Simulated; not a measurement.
**Li2− (quartet): from Hartree-Fock to the top rungs at distance Li1–Li2 = 8.731 Å, aug-cc-pVTZ**

Aim: climb from Hartree-Fock through coupled cluster for Li2− (quartet) at one geometry and basis, and see what each rung misses.

The runs use an electronic-structure code, Gaussian basis; aug-cc-pVTZ, core rule «outside noble gas», up to 2 orbitals frozen.

To be run: UHF; CCSD(T) on ROHF; CCSD(T) on UHF; BCCD(T) on ROHF; CCSDT on ROHF; CCSDT on UHF; Full CI.

32 further runs of the same task are left out: 17 for a known fault of the program, 11 that didn't finish, 4 set aside as unsound or not needed.

## Step 1: The geometry

The geometry derives from a PBE0/def2-TZVPD stationary point (not a proven minimum). One bond is set to the value named and the two fragments are kept rigid.

2 atoms, charge -1, spin multiplicity 4.

Atoms are counted from 1 here; the program's logs count them from 0.

No contacts short enough for the rule that draws bonds.

In the tables R marks a restricted open-shell determinant and U an unrestricted one; energies count from the table's Hartree-Fock row.

## Step 2: UHF

The input, in.yaml:

```yaml
crystal:
  periodic: [false, false, false]
  atoms:
    - {symbol: Li, position_ang: [0.000000, 0.000000, 0.000000]}
    - {symbol: Li, position_ang: [0.000000, 0.000000, 8.731000]}
basis:
  gaussian: {orbitals: aug-cc-pVTZ}
total_charge: -1
magnetization: {spin_polarized: true, initial_magnetization: 3}
hamiltonian: {xc: hf}
output: {orbitals: {seedname: orbitals}}
```

On the command line:

```
> dft run in.yaml --threads 1 --pin off --events-out ev --progress --plain --max-ram 2393MiB
```

Output:

```text
Functional definition: HF
  name "HF"
  cite "Fock, Z. Phys. 61, 126 (1930) doi:10.1007/BF01340294"
  parent pbe
  exchange = exact_x
  correlation = 0
342 factors; their error is unknown
mean field evaluation 1: about -403.9420 eV, gradient 1.2e0 eV
mean field evaluation 2: about -404.0517 eV, gradient 6.3e-1 eV
mean field evaluation 4: about -404.0952 eV, gradient 2.2e-1 eV
mean field evaluation 8: about -404.0846 eV, gradient 9.7e-2 eV
mean field evaluation 16: about -403.9243 eV, gradient 1.2e0 eV
mean field evaluation 32: about -404.3143 eV, gradient 5.7e-4 eV
mean field evaluation 64: about -404.2635 eV, gradient 4.5e-2 eV
mean field evaluation 96: about -404.2515 eV, gradient 1.9e-1 eV
mean field evaluation 128: about -404.2595 eV, gradient 5.9e-2 eV
mean field evaluation 160: about -404.3138 eV, gradient 6.6e-2 eV
mean field evaluation 192: about -403.7923 eV, gradient 1.4e0 eV
mean field evaluation 224: about -404.2734 eV, gradient 7.2e-2 eV
mean field evaluation 256: about -404.3143 eV, gradient 5.7e-6 eV
mean field -404.31434535 eV, -14.8582781376 hartree, gradient 5.7e-6 eV, S^2 3.750020; 9 other end points of the search recorded, 0 dependent functions left out
reference -404.31434535 eV, -14.8582781376 hartree; 5, 2 occupied and 87, 90 virtual orbitals, 342 factors
Total energy: -404.31434535 eV, -14.8582781376 hartree
```

It took 2 s on 1 thread of Arm Neoverse V1, shared host.

From the report: ⟨S²⟩ of the determinant 3.750 (pure quartet: 3.75).

## Step 3: CCSD(T) on ROHF

The input, in.yaml:

```yaml
crystal:
  periodic: [false, false, false]
  atoms:
    - {symbol: Li, position_ang: [0.000000, 0.000000, 0.000000]}
    - {symbol: Li, position_ang: [0.000000, 0.000000, 8.731000]}
basis:
  gaussian: {orbitals: aug-cc-pVTZ}
total_charge: -1
magnetization: {spin_polarized: false, initial_magnetization: 3}
correlation: {method: ccsd_t, electrons: outside_noble_gas}
output: {forces: true}
```

Same command.

Output, cut to the lines that bear on the results:

```text
Functional definition: HF
  name "HF"
  cite "Fock, Z. Phys. 61, 126 (1930) doi:10.1007/BF01340294"
  parent pbe
[...]
442 factors; integrals over basis functions are off by at most 4.8e-4 eV
[...]
mean field -404.31349601 eV, -14.8582469250 hartree, gradient 1.3e-6 eV, S^2 3.750000; 41 other end points of the search recorded, 0 dependent functions left out
[...]
determinant -404.31349601 eV, -14.8582469250 hartree, with singles and doubles -404.49038122 eV, -14.8647473365 hartree
determinant -404.25883725 eV, -14.8562382524 hartree, with singles and doubles -404.43784367 eV, -14.8628166171 hartree
determinant -404.10606924 eV, -14.8506241318 hartree, with singles and doubles -404.29930963 eV, -14.8577255851 hartree
determinant -404.08363421 eV, -14.8497996595 hartree, with singles and doubles -404.23068620 eV, -14.8552037204 hartree
[...]
determinant -403.98108643 eV, -14.8460310981 hartree, with singles and doubles -404.10806801 eV, -14.8506975851 hartree
2 core orbitals not correlated: weight in the atoms' cores, before any rotation towards them, 1.000 or more for the frozen orbitals, at most 0.000 for the correlated occupied ones
reference -404.31349601 eV, -14.8582469250 hartree; 3, 0 occupied and 87, 90 virtual orbitals, 442 factors
second order -0.08011489 eV of doubles, -0.00000000 eV of singles
cycle   1  -0.17910516 eV  change    1.2e-7 eV  update   1.7e-6
[...]
cycle   8  -0.17910473 eV  change   -4.6e-9 eV  update   1.8e-8
perturbative correction -0.00106754 eV, -0.0000392313 hartree
[...]
Total energy: -404.49366828 eV, -14.8648681337 hartree
Atom 0 at     0.000000     0.000000     0.000000 Å, force     0.000000    -0.000000     0.031154 eV/Å
Atom 1 at     0.000000     0.000000     8.731000 Å, force     0.000000     0.000000    -0.031154 eV/Å
Dipole moment:     0.000000     0.000000    -0.000000 e Å
```

Wall time 50 s (1 thread of Arm Neoverse V1, shared host); peak memory 0.7 GiB.

From the report: correlation -0.1802 eV; T1 0.064; largest double amplitude 0.07.

## Step 4: CCSD(T) on UHF

Changes to in.yaml since step 3:

```diff
@@ -8,3 +8,3 @@
 total_charge: -1
-magnetization: {spin_polarized: false, initial_magnetization: 3}
+magnetization: {spin_polarized: true, initial_magnetization: 3}
 correlation: {method: ccsd_t, electrons: outside_noble_gas}
```

Same command.

Output, cut to the lines that bear on the results:

```text
Functional definition: HF
  name "HF"
  cite "Fock, Z. Phys. 61, 126 (1930) doi:10.1007/BF01340294"
  parent pbe
[...]
442 factors; integrals over basis functions are off by at most 4.8e-4 eV
[...]
mean field -404.31434816 eV, -14.8582782408 hartree, gradient 9.4e-7 eV, S^2 3.750020; 44 other end points of the search recorded, 0 dependent functions left out
determinant -404.31434816 eV, -14.8582782408 hartree, with singles and doubles -404.49138794 eV, -14.8647843327 hartree
determinant -404.25984906 eV, -14.8562754359 hartree, with singles and doubles -404.43835942 eV, -14.8628355707 hartree
determinant -404.10704301 eV, -14.8506599170 hartree, with singles and doubles -404.30017757 eV, -14.8577574812 hartree
determinant -404.08479264 eV, -14.8498422309 hartree, with singles and doubles -404.23168568 eV, -14.8552404508 hartree
[...]
determinant -403.98244140 eV, -14.8460808924 hartree, with singles and doubles -404.10931852 eV, -14.8507435406 hartree
2 core orbitals not correlated: weight in the atoms' cores, before any rotation towards them, 1.000 or more for the frozen orbitals, at most 0.000 for the correlated occupied ones
reference -404.31434816 eV, -14.8582782408 hartree; 3, 0 occupied and 87, 90 virtual orbitals, 442 factors
second order -0.08009922 eV of doubles, -0.00000000 eV of singles
cycle   1  -0.17906653 eV  change    1.2e-7 eV  update   1.7e-6
[...]
cycle   8  -0.17906611 eV  change   -5.6e-9 eV  update   1.8e-8
perturbative correction -0.00106657 eV, -0.0000391959 hartree
[...]
Total energy: -404.49448085 eV, -14.8648979950 hartree
Atom 0 at     0.000000     0.000000     0.000000 Å, force     0.000000     0.000000     0.031106 eV/Å
Atom 1 at     0.000000     0.000000     8.731000 Å, force    -0.000000     0.000000    -0.031106 eV/Å
Dipole moment:     0.000000    -0.000000    -0.000000 e Å
```

Run time: 51 s. Hardware: 1 thread of Arm Neoverse V1, shared host; peak memory 0.7 GiB.

From the report: ⟨S²⟩ of the determinant 3.750 (pure quartet: 3.75); correlation -0.1801 eV; T1 0.064; largest double amplitude 0.07.

## Step 5: BCCD(T) on ROHF

The input, in.yaml:

```yaml
crystal:
  periodic: [false, false, false]
  atoms:
    - {symbol: Li, position_ang: [0.000000, 0.000000, 0.000000]}
    - {symbol: Li, position_ang: [0.000000, 0.000000, 8.731000]}
basis:
  gaussian: {orbitals: aug-cc-pVTZ}
total_charge: -1
magnetization: {spin_polarized: false, initial_magnetization: 3}
correlation: {method: bccd_t, electrons: outside_noble_gas}
```

The command is unchanged.

Output, cut to the lines that bear on the results:

```text
Functional definition: HF
  name "HF"
  cite "Fock, Z. Phys. 61, 126 (1930) doi:10.1007/BF01340294"
  parent pbe
[...]
442 factors; integrals over basis functions are off by at most 4.8e-4 eV
[...]
mean field -404.31349601 eV, -14.8582469250 hartree, gradient 1.3e-6 eV, S^2 3.750000; 41 other end points of the search recorded, 0 dependent functions left out
[...]
determinant -404.31349601 eV, -14.8582469250 hartree, with singles and doubles -404.49038122 eV, -14.8647473365 hartree
determinant -404.25883725 eV, -14.8562382524 hartree, with singles and doubles -404.43784367 eV, -14.8628166171 hartree
determinant -404.10606924 eV, -14.8506241318 hartree, with singles and doubles -404.29930963 eV, -14.8577255851 hartree
determinant -404.08363421 eV, -14.8497996595 hartree, with singles and doubles -404.23068620 eV, -14.8552037204 hartree
[...]
determinant -404.25883725 eV, -14.8562382524 hartree, with singles and doubles -404.43905807 eV, -14.8628612453 hartree
determinant -404.10606924 eV, -14.8506241318 hartree, with singles and doubles -404.30095517 eV, -14.8577860574 hartree
determinant -404.08363421 eV, -14.8497996595 hartree, with singles and doubles -404.23398499 eV, -14.8553249488 hartree
determinant -403.98108643 eV, -14.8460310981 hartree, with singles and doubles -404.10806801 eV, -14.8506975851 hartree
2 core orbitals not correlated: weight in the atoms' cores, before any rotation towards them, 1.000 or more for the frozen orbitals, at most 0.000 for the correlated occupied ones
reference -404.31349601 eV, -14.8582469250 hartree; 3, 0 occupied and 87, 90 virtual orbitals, 442 factors
second order -0.08011489 eV of doubles, -0.00000000 eV of singles
cycle   1  -0.18181771 eV  change   -2.7e-3 eV  update   8.2e-3
[...]
cycle  11  -0.17901732 eV  change   -1.6e-7 eV  update   3.4e-6
perturbative correction -0.00112959 eV, -0.0000415118 hartree
Total energy: -404.49364293 eV, -14.8648672020 hartree
```

It took 40 s on 1 thread of Arm Neoverse V1, shared host; peak memory 0.44 GiB.

From the report: correlation -0.1801 eV; largest double amplitude 0.07.

## Step 6: CCSDT on ROHF

Changes to in.yaml since step 5:

```diff
@@ -9,2 +9,2 @@
 magnetization: {spin_polarized: false, initial_magnetization: 3}
-correlation: {method: bccd_t, electrons: outside_noble_gas}
+correlation: {method: ccsdt, electrons: outside_noble_gas}
```

Launched as before.

Output, cut to the lines that bear on the results:

```text
Functional definition: HF
  name "HF"
  cite "Fock, Z. Phys. 61, 126 (1930) doi:10.1007/BF01340294"
  parent pbe
[...]
866 factors; integrals over basis functions are off by at most 1.2e-7 eV
[...]
mean field -404.31349683 eV, -14.8582469548 hartree, gradient 2.0e-6 eV, S^2 3.750000; 42 other end points of the search recorded, 0 dependent functions left out
[...]
determinant -404.31349683 eV, -14.8582469548 hartree, with singles and doubles -404.49041922 eV, -14.8647487329 hartree
determinant -404.25883877 eV, -14.8562383082 hartree, with singles and doubles -404.43791291 eV, -14.8628191615 hartree
determinant -404.10607990 eV, -14.8506245235 hartree, with singles and doubles -404.29931030 eV, -14.8577256096 hartree
determinant -404.08363501 eV, -14.8497996891 hartree, with singles and doubles -404.23068613 eV, -14.8552037179 hartree
[...]
determinant -404.25883877 eV, -14.8562383082 hartree, with singles and doubles -404.43905854 eV, -14.8628612625 hartree
determinant -404.10607990 eV, -14.8506245235 hartree, with singles and doubles -404.30095607 eV, -14.8577860907 hartree
determinant -404.08363501 eV, -14.8497996891 hartree, with singles and doubles -404.23398726 eV, -14.8553250321 hartree
determinant -403.98108669 eV, -14.8460311077 hartree, with singles and doubles -404.10806982 eV, -14.8506976518 hartree
2 core orbitals not correlated: weight in the atoms' cores, before any rotation towards them, 1.000 or more for the frozen orbitals, at most 0.000 for the correlated occupied ones
reference -404.31349683 eV, -14.8582469548 hartree; 3, 0 occupied and 87, 90 virtual orbitals, 866 factors
second order -0.08011492 eV of doubles, -0.00000000 eV of singles
cycle   1  -0.11832883 eV  change   -3.8e-2 eV  update   4.6e-2
[...]
cycle  17  -0.18126663 eV  change   -5.8e-8 eV  update   1.8e-7
Total energy: -404.49476345 eV, -14.8649083804 hartree
```

Wall time 1.9 min (1 thread of Arm Neoverse V1, shared host); peak memory 1.1 GiB.

From the report: correlation -0.1813 eV; T1 0.065; largest double amplitude 0.07.

## Step 7: CCSDT on UHF

Changes to in.yaml since step 6:

```diff
@@ -8,3 +8,3 @@
 total_charge: -1
-magnetization: {spin_polarized: false, initial_magnetization: 3}
+magnetization: {spin_polarized: true, initial_magnetization: 3}
 correlation: {method: ccsdt, electrons: outside_noble_gas}
```

Same command.

Output, cut to the lines that bear on the results:

```text
Functional definition: HF
  name "HF"
  cite "Fock, Z. Phys. 61, 126 (1930) doi:10.1007/BF01340294"
  parent pbe
[...]
866 factors; integrals over basis functions are off by at most 1.2e-7 eV
[...]
mean field -404.31434897 eV, -14.8582782706 hartree, gradient 1.3e-6 eV, S^2 3.750020; 44 other end points of the search recorded, 0 dependent functions left out
determinant -404.31434897 eV, -14.8582782706 hartree, with singles and doubles -404.49139034 eV, -14.8647844207 hartree
determinant -404.25985058 eV, -14.8562754917 hartree, with singles and doubles -404.43836262 eV, -14.8628356880 hartree
determinant -404.10705367 eV, -14.8506603087 hartree, with singles and doubles -404.30017819 eV, -14.8577575040 hartree
determinant -404.08479344 eV, -14.8498422605 hartree, with singles and doubles -404.23168569 eV, -14.8552404509 hartree
[...]
determinant -404.25985058 eV, -14.8562754917 hartree, with singles and doubles -404.43995672 eV, -14.8628942703 hartree
determinant -404.10705367 eV, -14.8506603087 hartree, with singles and doubles -404.30181981 eV, -14.8578178323 hartree
determinant -404.08479344 eV, -14.8498422605 hartree, with singles and doubles -404.23498059 eV, -14.8553615365 hartree
determinant -403.98244162 eV, -14.8460809005 hartree, with singles and doubles -404.10931938 eV, -14.8507435722 hartree
2 core orbitals not correlated: weight in the atoms' cores, before any rotation towards them, 1.000 or more for the frozen orbitals, at most 0.000 for the correlated occupied ones
reference -404.31434897 eV, -14.8582782706 hartree; 3, 0 occupied and 87, 90 virtual orbitals, 866 factors
second order -0.08009925 eV of doubles, -0.00000000 eV of singles
cycle   1  -0.11830461 eV  change   -3.8e-2 eV  update   4.6e-2
[...]
cycle  17  -0.18122584 eV  change   -7.7e-8 eV  update   1.8e-7
Total energy: -404.49557481 eV, -14.8649381975 hartree
```

It took 1.8 min on 1 thread of Arm Neoverse V1, shared host; peak memory 1.1 GiB.

From the report: ⟨S²⟩ of the determinant 3.750 (pure quartet: 3.75); correlation -0.1812 eV; T1 0.065; largest double amplitude 0.07.

## Step 8: Full CI

Changes to in.yaml since step 7:

```diff
@@ -8,3 +8,3 @@
 total_charge: -1
-magnetization: {spin_polarized: true, initial_magnetization: 3}
-correlation: {method: ccsdt, electrons: outside_noble_gas}
+magnetization: {spin_polarized: false, initial_magnetization: 3}
+correlation: {method: fci, electrons: outside_noble_gas}
```

Launched as before.

Output, cut to the lines that bear on the results:

```text
Functional definition: HF
  name "HF"
  cite "Fock, Z. Phys. 61, 126 (1930) doi:10.1007/BF01340294"
  parent pbe
[...]
866 factors; integrals over basis functions are off by at most 1.2e-7 eV
[...]
mean field -404.31349683 eV, -14.8582469548 hartree, gradient 2.0e-6 eV, S^2 3.750000; 24 other end points of the search recorded, 0 dependent functions left out
[...]
determinant -404.31349683 eV, -14.8582469548 hartree, with singles and doubles -404.48357473 eV, -14.8644972024 hartree
determinant -404.25883877 eV, -14.8562383082 hartree, with singles and doubles -404.43376005 eV, -14.8626665467 hartree
determinant -404.10607990 eV, -14.8506245235 hartree, with singles and doubles -404.29931396 eV, -14.8577257443 hartree
determinant -404.08363501 eV, -14.8497996891 hartree, with singles and doubles -404.23068776 eV, -14.8552037776 hartree
determinant -404.31349683 eV, -14.8582469548 hartree, with singles and doubles -404.49063701 eV, -14.8647567364 hartree
determinant -404.25883877 eV, -14.8562383082 hartree, with singles and doubles -404.43843277 eV, -14.8628382663 hartree
determinant -404.31349683 eV, -14.8582469548 hartree, with singles and doubles -404.49260617 eV, -14.8648291018 hartree
determinant -404.25883877 eV, -14.8562383082 hartree, with singles and doubles -404.43906201 eV, -14.8628613903 hartree
determinant -404.10607990 eV, -14.8506245235 hartree, with singles and doubles -404.30096041 eV, -14.8577862502 hartree
determinant -404.08363501 eV, -14.8497996891 hartree, with singles and doubles -404.23398908 eV, -14.8553250991 hartree
2 core orbitals not correlated: weight in the atoms' cores, before any rotation towards them, 1.000 or more for the frozen orbitals, at most 0.000 for the correlated occupied ones
reference -404.31349683 eV, -14.8582469548 hartree; 3, 0 occupied and 87, 90 virtual orbitals, 866 factors
state -404.49476721 eV, -14.8649085186 hartree
Total energy: -404.49476721 eV, -14.8649085186 hartree
```

Run time: 35 s. Hardware: 1 thread of Arm Neoverse V1, shared host; peak memory 0.59 GiB.

From the report: 15,116 determinants, symmetry B1u.

## Step 9: How many determinants matter

Natural occupations of the FCI state about the gap (report; correlated orbitals 1 to 10): 0.983, 0.976, 0.960, 0.022, 0.019, 0.009, 0.006, 0.004, 0.004, 0.003. The count of effectively unpaired electrons, Σ n²(2 − n)², is 3.00; a single determinant of this spin has 3.

## Step 10: All levels against the top one

The yardstick is full CI for this spin, exact in this basis with these frozen cores. Rows without a time come out of other runs: HF, MP2 and CCSD of CCSD(T), CCSDT of CCSDT(Q). The times of RCCSD(T), UCCSD(T) include forces.

```csv
method,energy from the lowest RHF (kcal/mol),from FCI (kcal/mol),time
RHF,0.00,+4.18,
UHF,-0.02,+4.16,
RMP2,-1.85,+2.33,
UMP2,-1.87,+2.31,
RCCSD,-4.13,+0.05,
UCCSD,-4.15,+0.03,
RCCSD(T),-4.15,+0.03,50 s
UCCSD(T),-4.17,+0.01,51 s
BCCD(T),-4.15,+0.03,40 s
RCCSDT,-4.18,0.00,1.9 min
UCCSDT,-4.20,-0.02,1.8 min
FCI,-4.18,0,35 s
```

## Step 11: Results

| quantity | value |
| --- | --- |
| FCI below the RHF energy | -0.1813 eV |
| RMP2 from FCI | +2.33 kcal/mol |
| UMP2 from FCI | +2.31 kcal/mol |
| RCCSD from FCI | +0.05 kcal/mol |
| RCCSD(T) from FCI | +0.03 kcal/mol |
| UCCSD(T) from FCI | +0.01 kcal/mol |
| levels within 1 kcal/mol (43 meV) | RCCSD, UCCSD, RCCSD(T), UCCSD(T), BCCD(T), RCCSDT, UCCSDT |
| T1 diagnostic | 0.064 |
| effectively unpaired electrons | 3.00 |

In words: RCCSD(T) lands +0.03 kcal/mol from the yardstick (0.6 % of the correlation energy). The occupations are near whole numbers, but T1 = 0.064 shows that the orbitals relax strongly. These misses are within one basis, not against nature; the frozen cores of restricted and unrestricted runs differ, which can shift their rows. The highest orbital lies above zero: the basis alone holds the extra electron.
